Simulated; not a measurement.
With DFT-LDA with PAW potentials, Al in the fcc (Cu type) structure (Fm-3m) relaxes to a = 3.983 Å. Al has 12 nearest neighbours from 2.82 Å (cuboctahedral).

Electronic character: metallic (no gap).

An equation-of-state fit gives a bulk modulus of 83.0 GPa. The relaxed-ion elastic constants in GPa are C11 = 122, C12 = 65.1, C44 = 36.1. The elastic constants imply a Debye temperature near 452 K.

Measured, for comparison: a (Å) 4.018 [static lattice; 0 K; as given in Daniel Mejia-Rodriguez, S. B. Trickey, Physical review. B. (2018), arXiv:1807.09216] against 3.983; B₀ (GPa) 80.8 [static lattice; 0 K; as given in H. Levämäki, M. P. J. Punkkinen, K. Kokko et al., Physical Review B (2014), arXiv:1402.3671] against 83.0; C11 (GPa) 114 [0 K or low temperature; 0 K; as given in Changle Li, Song Lu, Levente Vitos, Scripta Materialia (2021), arXiv:2102.01972] against 122. The calculation is for a static lattice.

The cell was relaxed with LDA under the symmetry of its start. As this level gives no gap, shear constants depend on the k-mesh and smearing (Fermi–Dirac, 0.1 eV here).

Potentials: the earlier of the program's two PAW sets. The files were generated under PBE; for other functionals the program regenerates the frozen cores, and for LDA and PBEsol the local potential too.
